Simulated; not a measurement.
# CH₄ (singlet): B2PLYP, PBE-QIDH, RKS PBE0 over a scan of the distance C1–H3, 6-31G, part 2 of 3

Gaussian basis; 6-31G, all electrons in the functionals, frozen cores in the correlation of double hybrids and RPA. The steps go on from the part before.

### 11 B2PLYP, 2.984 Å

Input file in.yaml:

```yaml
crystal:
  periodic: [false, false, false]
  atoms:
    - {symbol: C, position_ang: [0.068990, 0.068460, -0.068703]}
    - {symbol: H, position_ang: [0.697027, 0.698471, 0.560519]}
    - {symbol: H, position_ang: [-1.660643, -1.647893, 1.653725]}
    - {symbol: H, position_ang: [-0.557604, 0.696625, -0.701200]}
    - {symbol: H, position_ang: [0.699128, -0.562984, -0.694377]}
basis:
  gaussian: {orbitals: 6-31G}
magnetization: {spin_polarized: true, initial_magnetization: 0}
hamiltonian: {xc: {name: B2PLYP}}
correlation: {electrons: outside_noble_gas}
```

Command:

```console
> dft run in.yaml --threads 1 --pin off --events-out ev --progress --plain --max-ram 2393MiB
```

Standard output, cut to the lines that bear on the results:

```text
Functional definition: B2PLYP
  name "B2PLYP"
  cite "Grimme, J. Chem. Phys. 124, 034108 (2006) doi:10.1063/1.2148954"
  cite "Becke, Phys. Rev. A 38, 3098 (1988) doi:10.1103/PhysRevA.38.3098"
  cite "Lee, Yang & Parr, Phys. Rev. B 37, 785 (1988) doi:10.1103/PhysRevB.37.785"
[...]
255 factors; integrals over basis functions are off by at most 2.6e-4 eV
[...]
mean field -1094.41194623 eV, -40.2188972048 hartree, gradient 1.7e-6 eV, S^2 0.965975; 4 other end points of the search recorded, 0 dependent functions left out
1 core orbitals not correlated: weight in the atoms' cores, before any rotation towards them, 1.000 or more for the frozen orbitals, at most 0.000 for the correlated occupied ones
reference -1094.41205440 eV, -40.2189011802 hartree; 4, 4 occupied and 12, 12 virtual orbitals, 255 factors
second order -2.57597253 eV of doubles, -0.00000000 eV of singles
Total energy: -1095.10756699 eV, -40.2444607962 hartree
```

It took 1.1 s on 1 thread of Arm Neoverse V1, shared host.

From the report: ⟨S²⟩ of the determinant 0.966 (pure singlet: 0.00). The determinant is far from a pure spin state, so its energy mixes those of several spin states (harmless only where they are near-degenerate, as at dissociation).

From 1.090 Å: +4.945 eV.

### 12 B2PLYP, 3.711 Å

Input file in.yaml:

```yaml
crystal:
  periodic: [false, false, false]
  atoms:
    - {symbol: C, position_ang: [0.095466, 0.094733, -0.095068]}
    - {symbol: H, position_ang: [0.723503, 0.724744, 0.534153]}
    - {symbol: H, position_ang: [-2.055562, -2.039780, 2.046999]}
    - {symbol: H, position_ang: [-0.531128, 0.722898, -0.727566]}
    - {symbol: H, position_ang: [0.725604, -0.536711, -0.720743]}
basis:
  gaussian: {orbitals: 6-31G}
magnetization: {spin_polarized: true, initial_magnetization: 0}
hamiltonian: {xc: {name: B2PLYP}}
correlation: {electrons: outside_noble_gas}
```

The command is unchanged.

Standard output, cut to the lines that bear on the results:

```text
Functional definition: B2PLYP
  name "B2PLYP"
  cite "Grimme, J. Chem. Phys. 124, 034108 (2006) doi:10.1063/1.2148954"
  cite "Becke, Phys. Rev. A 38, 3098 (1988) doi:10.1103/PhysRevA.38.3098"
  cite "Lee, Yang & Parr, Phys. Rev. B 37, 785 (1988) doi:10.1103/PhysRevB.37.785"
[...]
256 factors; integrals over basis functions are off by at most 2.6e-4 eV
[...]
mean field -1094.34980678 eV, -40.2166136221 hartree, gradient 2.8e-6 eV, S^2 0.999778; 3 other end points of the search recorded, 0 dependent functions left out
1 core orbitals not correlated: weight in the atoms' cores, before any rotation towards them, 1.000 or more for the frozen orbitals, at most 0.000 for the correlated occupied ones
reference -1094.34992482 eV, -40.2166179601 hartree; 4, 4 occupied and 12, 12 virtual orbitals, 256 factors
second order -2.54923965 eV of doubles, -0.00000000 eV of singles
Total energy: -1095.03821952 eV, -40.2419123239 hartree
```

Run time: 1.1 s. Hardware: 1 thread of Arm Neoverse V1, shared host.

From the report: ⟨S²⟩ of the determinant 1.000 (pure singlet: 0.00). The determinant is far from a pure spin state, so its energy mixes those of several spin states (harmless only where they are near-degenerate, as at dissociation).

From 1.090 Å: +5.015 eV.

### 13 PBE-QIDH, 0.854 Å

Input file in.yaml:

```yaml
crystal:
  periodic: [false, false, false]
  atoms:
    - {symbol: C, position_ang: [-0.008581, -0.008515, 0.008545]}
    - {symbol: H, position_ang: [0.619456, 0.621496, 0.637767]}
    - {symbol: H, position_ang: [-0.503590, -0.499724, 0.501492]}
    - {symbol: H, position_ang: [-0.635175, 0.619650, -0.623952]}
    - {symbol: H, position_ang: [0.621558, -0.639959, -0.617130]}
basis:
  gaussian: {orbitals: 6-31G}
hamiltonian: {xc: {name: PBE-QIDH}}
correlation: {electrons: outside_noble_gas}
```

The command is unchanged.

Standard output, cut to the lines that bear on the results:

```text
Functional definition: PBE-QIDH
  name "PBE-QIDH"
  cite "Brémond, Sancho-García, Pérez-Jiménez & Adamo, J. Chem. Phys. 141, 031101 (2014) doi:10.1063/1.4890314"
  cite "Perdew, Burke & Ernzerhof, Phys. Rev. Lett. 77, 3865 (1996) doi:10.1103/PhysRevLett.77.3865"
[...]
255 factors; integrals over basis functions are off by at most 2.1e-4 eV
[...]
mean field -1096.92405038 eV, -40.3112153295 hartree, gradient 4.3e-6 eV, S^2 0.000000; 0 other end points of the search recorded, 0 dependent functions left out
1 core orbitals not correlated: weight in the atoms' cores, before any rotation towards them, 1.000 or more for the frozen orbitals, at most 0.000 for the correlated occupied ones
reference -1096.92405430 eV, -40.3112154739 hartree; 4, 4 occupied and 12, 12 virtual orbitals, 255 factors
second order -2.88544142 eV of doubles, -0.00000000 eV of singles
Total energy: -1097.88586811 eV, -40.3465614793 hartree
```

Wall time 0.36 s (1 thread of Arm Neoverse V1, shared host).

### 14 PBE-QIDH, 0.972 Å

Input file in.yaml:

```yaml
crystal:
  periodic: [false, false, false]
  atoms:
    - {symbol: C, position_ang: [-0.004283, -0.004251, 0.004266]}
    - {symbol: H, position_ang: [0.623753, 0.625760, 0.633488]}
    - {symbol: H, position_ang: [-0.567689, -0.563331, 0.565324]}
    - {symbol: H, position_ang: [-0.630878, 0.623915, -0.628231]}
    - {symbol: H, position_ang: [0.625855, -0.635694, -0.621409]}
basis:
  gaussian: {orbitals: 6-31G}
hamiltonian: {xc: {name: PBE-QIDH}}
correlation: {electrons: outside_noble_gas}
```

Launched as before.

Standard output, cut to the lines that bear on the results:

```text
Functional definition: PBE-QIDH
  name "PBE-QIDH"
  cite "Brémond, Sancho-García, Pérez-Jiménez & Adamo, J. Chem. Phys. 141, 031101 (2014) doi:10.1063/1.4890314"
  cite "Perdew, Burke & Ernzerhof, Phys. Rev. Lett. 77, 3865 (1996) doi:10.1103/PhysRevLett.77.3865"
[...]
255 factors; integrals over basis functions are off by at most 2.2e-4 eV
[...]
mean field -1098.19359005 eV, -40.3578700521 hartree, gradient 3.7e-6 eV, S^2 0.000000; 0 other end points of the search recorded, 0 dependent functions left out
1 core orbitals not correlated: weight in the atoms' cores, before any rotation towards them, 1.000 or more for the frozen orbitals, at most 0.000 for the correlated occupied ones
reference -1098.19359398 eV, -40.3578701965 hartree; 4, 4 occupied and 12, 12 virtual orbitals, 255 factors
second order -2.96014727 eV of doubles, -0.00000000 eV of singles
Total energy: -1099.18030974 eV, -40.3941313317 hartree
```

Wall time 0.36 s (1 thread of Arm Neoverse V1, shared host).

### 15 PBE-QIDH, 1.090 Å

Input file in.yaml:

```yaml
crystal:
  periodic: [false, false, false]
  atoms:
    - {symbol: C, position_ang: [0.000000, 0.000000, 0.000000]}
    - {symbol: H, position_ang: [0.628037, 0.630011, 0.629222]}
    - {symbol: H, position_ang: [-0.631581, -0.626732, 0.628949]}
    - {symbol: H, position_ang: [-0.626594, 0.628165, -0.632497]}
    - {symbol: H, position_ang: [0.630138, -0.631444, -0.625675]}
basis:
  gaussian: {orbitals: 6-31G}
hamiltonian: {xc: {name: PBE-QIDH}}
correlation: {electrons: outside_noble_gas}
```

Launched as before.

Standard output, cut to the lines that bear on the results:

```text
Functional definition: PBE-QIDH
  name "PBE-QIDH"
  cite "Brémond, Sancho-García, Pérez-Jiménez & Adamo, J. Chem. Phys. 141, 031101 (2014) doi:10.1063/1.4890314"
  cite "Perdew, Burke & Ernzerhof, Phys. Rev. Lett. 77, 3865 (1996) doi:10.1103/PhysRevLett.77.3865"
[...]
255 factors; integrals over basis functions are off by at most 2.2e-4 eV
[...]
mean field -1098.47476806 eV, -40.3682031533 hartree, gradient 2.6e-6 eV, S^2 0.000000; 0 other end points of the search recorded, 0 dependent functions left out
1 core orbitals not correlated: weight in the atoms' cores, before any rotation towards them, 1.000 or more for the frozen orbitals, at most 0.000 for the correlated occupied ones
reference -1098.47477202 eV, -40.3682032988 hartree; 4, 4 occupied and 12, 12 virtual orbitals, 255 factors
second order -3.03194873 eV of doubles, -0.00000000 eV of singles
Total energy: -1099.48542160 eV, -40.4053439857 hartree
```

It took 0.33 s on 1 thread of Arm Neoverse V1, shared host.

### 16 PBE-QIDH, 1.174 Å

Input file in.yaml:

```yaml
crystal:
  periodic: [false, false, false]
  atoms:
    - {symbol: C, position_ang: [0.003073, 0.003049, -0.003060]}
    - {symbol: H, position_ang: [0.631110, 0.633061, 0.626161]}
    - {symbol: H, position_ang: [-0.677419, -0.672217, 0.674598]}
    - {symbol: H, position_ang: [-0.623521, 0.631214, -0.635558]}
    - {symbol: H, position_ang: [0.633211, -0.628395, -0.628734]}
basis:
  gaussian: {orbitals: 6-31G}
hamiltonian: {xc: {name: PBE-QIDH}}
correlation: {electrons: outside_noble_gas}
```

The command is unchanged.

Standard output, cut to the lines that bear on the results:

```text
Functional definition: PBE-QIDH
  name "PBE-QIDH"
  cite "Brémond, Sancho-García, Pérez-Jiménez & Adamo, J. Chem. Phys. 141, 031101 (2014) doi:10.1063/1.4890314"
  cite "Perdew, Burke & Ernzerhof, Phys. Rev. Lett. 77, 3865 (1996) doi:10.1103/PhysRevLett.77.3865"
[...]
255 factors; integrals over basis functions are off by at most 2.3e-4 eV
[...]
mean field -1098.34702460 eV, -40.3635086678 hartree, gradient 3.0e-6 eV, S^2 0.000000; 0 other end points of the search recorded, 0 dependent functions left out
1 core orbitals not correlated: weight in the atoms' cores, before any rotation towards them, 1.000 or more for the frozen orbitals, at most 0.000 for the correlated occupied ones
reference -1098.34702860 eV, -40.3635088146 hartree; 4, 4 occupied and 12, 12 virtual orbitals, 255 factors
second order -3.08214674 eV of doubles, -0.00000000 eV of singles
Total energy: -1099.37441085 eV, -40.4012644159 hartree
```

Wall time 0.36 s (1 thread of Arm Neoverse V1, shared host).

From 1.090 Å: +0.111 eV.

### 17 PBE-QIDH, 1.359 Å

Input file in.yaml:

```yaml
crystal:
  periodic: [false, false, false]
  atoms:
    - {symbol: C, position_ang: [0.009810, 0.009735, -0.009770]}
    - {symbol: H, position_ang: [0.637848, 0.639746, 0.619452]}
    - {symbol: H, position_ang: [-0.777915, -0.771942, 0.774674]}
    - {symbol: H, position_ang: [-0.616784, 0.637900, -0.642267]}
    - {symbol: H, position_ang: [0.639949, -0.621709, -0.635444]}
basis:
  gaussian: {orbitals: 6-31G}
hamiltonian: {xc: {name: PBE-QIDH}}
correlation: {electrons: outside_noble_gas}
```

Same command.

Standard output, cut to the lines that bear on the results:

```text
Functional definition: PBE-QIDH
  name "PBE-QIDH"
  cite "Brémond, Sancho-García, Pérez-Jiménez & Adamo, J. Chem. Phys. 141, 031101 (2014) doi:10.1063/1.4890314"
  cite "Perdew, Burke & Ernzerhof, Phys. Rev. Lett. 77, 3865 (1996) doi:10.1103/PhysRevLett.77.3865"
[...]
255 factors; integrals over basis functions are off by at most 2.4e-4 eV
[...]
mean field -1097.61058449 eV, -40.3364449929 hartree, gradient 2.1e-6 eV, S^2 0.000000; 0 other end points of the search recorded, 0 dependent functions left out
1 core orbitals not correlated: weight in the atoms' cores, before any rotation towards them, 1.000 or more for the frozen orbitals, at most 0.000 for the correlated occupied ones
reference -1097.61058870 eV, -40.3364451474 hartree; 4, 4 occupied and 12, 12 virtual orbitals, 255 factors
second order -3.19324955 eV of doubles, -0.00000000 eV of singles
Total energy: -1098.67500521 eV, -40.3755617330 hartree
```

Wall time 0.36 s (1 thread of Arm Neoverse V1, shared host).

From 1.090 Å: +0.810 eV.

### 18 PBE-QIDH, 1.468 Å

Input file in.yaml:

```yaml
crystal:
  periodic: [false, false, false]
  atoms:
    - {symbol: C, position_ang: [0.013780, 0.013674, -0.013723]}
    - {symbol: H, position_ang: [0.641817, 0.643685, 0.615499]}
    - {symbol: H, position_ang: [-0.837125, -0.830698, 0.833638]}
    - {symbol: H, position_ang: [-0.612814, 0.641839, -0.646220]}
    - {symbol: H, position_ang: [0.643918, -0.617770, -0.639397]}
basis:
  gaussian: {orbitals: 6-31G}
hamiltonian: {xc: {name: PBE-QIDH}}
correlation: {electrons: outside_noble_gas}
```

Same command.

Standard output, cut to the lines that bear on the results:

```text
Functional definition: PBE-QIDH
  name "PBE-QIDH"
  cite "Brémond, Sancho-García, Pérez-Jiménez & Adamo, J. Chem. Phys. 141, 031101 (2014) doi:10.1063/1.4890314"
  cite "Perdew, Burke & Ernzerhof, Phys. Rev. Lett. 77, 3865 (1996) doi:10.1103/PhysRevLett.77.3865"
[...]
255 factors; integrals over basis functions are off by at most 2.5e-4 eV
[...]
mean field -1097.05015347 eV, -40.3158495327 hartree, gradient 2.6e-6 eV, S^2 0.000000; 0 other end points of the search recorded, 0 dependent functions left out
1 core orbitals not correlated: weight in the atoms' cores, before any rotation towards them, 1.000 or more for the frozen orbitals, at most 0.000 for the correlated occupied ones
reference -1097.05015784 eV, -40.3158496933 hartree; 4, 4 occupied and 12, 12 virtual orbitals, 255 factors
second order -3.26330997 eV of doubles, -0.00000000 eV of singles
Total energy: -1098.13792783 eV, -40.3558245031 hartree
```

Run time: 0.36 s. Hardware: 1 thread of Arm Neoverse V1, shared host.

From 1.090 Å: +1.347 eV.

### 19 PBE-QIDH, 1.713 Å

Input file in.yaml:

```yaml
crystal:
  periodic: [false, false, false]
  atoms:
    - {symbol: C, position_ang: [0.022702, 0.022528, -0.022608]}
    - {symbol: H, position_ang: [0.650739, 0.652539, 0.606614]}
    - {symbol: H, position_ang: [-0.970213, -0.962764, 0.966172]}
    - {symbol: H, position_ang: [-0.603892, 0.650693, -0.655105]}
    - {symbol: H, position_ang: [0.652841, -0.608916, -0.648282]}
basis:
  gaussian: {orbitals: 6-31G}
magnetization: {spin_polarized: true, initial_magnetization: 0}
hamiltonian: {xc: {name: PBE-QIDH}}
correlation: {electrons: outside_noble_gas}
```

Same command.

Standard output, cut to the lines that bear on the results:

```text
Functional definition: PBE-QIDH
  name "PBE-QIDH"
  cite "Brémond, Sancho-García, Pérez-Jiménez & Adamo, J. Chem. Phys. 141, 031101 (2014) doi:10.1063/1.4890314"
  cite "Perdew, Burke & Ernzerhof, Phys. Rev. Lett. 77, 3865 (1996) doi:10.1103/PhysRevLett.77.3865"
[...]
255 factors; integrals over basis functions are off by at most 2.4e-4 eV
[...]
mean field -1095.74162092 eV, -40.2677618485 hartree, gradient 3.2e-6 eV, S^2 0.000000; 2 other end points of the search recorded, 0 dependent functions left out
1 core orbitals not correlated: weight in the atoms' cores, before any rotation towards them, 1.000 or more for the frozen orbitals, at most 0.000 for the correlated occupied ones
reference -1095.74162573 eV, -40.2677620252 hartree; 4, 4 occupied and 12, 12 virtual orbitals, 255 factors
second order -3.44690885 eV of doubles, -0.00000000 eV of singles
Total energy: -1096.89059535 eV, -40.3099858798 hartree
```

It took 0.57 s on 1 thread of Arm Neoverse V1, shared host.

From the report: ⟨S²⟩ of the determinant 0.000 (pure singlet: 0.00).

From 1.090 Å: +2.595 eV.

### 20 PBE-QIDH, 1.996 Å

Input file in.yaml:

```yaml
crystal:
  periodic: [false, false, false]
  atoms:
    - {symbol: C, position_ang: [0.033009, 0.032755, -0.032871]}
    - {symbol: H, position_ang: [0.661046, 0.662766, 0.596350]}
    - {symbol: H, position_ang: [-1.123944, -1.115315, 1.119262]}
    - {symbol: H, position_ang: [-0.593585, 0.660920, -0.665369]}
    - {symbol: H, position_ang: [0.663147, -0.598689, -0.658546]}
basis:
  gaussian: {orbitals: 6-31G}
magnetization: {spin_polarized: true, initial_magnetization: 0}
hamiltonian: {xc: {name: PBE-QIDH}}
correlation: {electrons: outside_noble_gas}
```

The command is unchanged.

Standard output, cut to the lines that bear on the results:

```text
Functional definition: PBE-QIDH
  name "PBE-QIDH"
  cite "Brémond, Sancho-García, Pérez-Jiménez & Adamo, J. Chem. Phys. 141, 031101 (2014) doi:10.1063/1.4890314"
  cite "Perdew, Burke & Ernzerhof, Phys. Rev. Lett. 77, 3865 (1996) doi:10.1103/PhysRevLett.77.3865"
[...]
255 factors; integrals over basis functions are off by at most 2.4e-4 eV
[...]
mean field -1094.59976619 eV, -40.2257994610 hartree, gradient 2.6e-6 eV, S^2 0.478733; 2 other end points of the search recorded, 0 dependent functions left out
1 core orbitals not correlated: weight in the atoms' cores, before any rotation towards them, 1.000 or more for the frozen orbitals, at most 0.000 for the correlated occupied ones
reference -1094.59977191 eV, -40.2257996713 hartree; 4, 4 occupied and 12, 12 virtual orbitals, 255 factors
second order -2.81641980 eV of doubles, -0.00000000 eV of singles
Total energy: -1095.53857851 eV, -40.2603001775 hartree
```

It took 0.99 s on 1 thread of Arm Neoverse V1, shared host.

From the report: ⟨S²⟩ of the determinant 0.479 (pure singlet: 0.00).

From 1.090 Å: +3.947 eV.

(Part 2 of 3 ends here.)
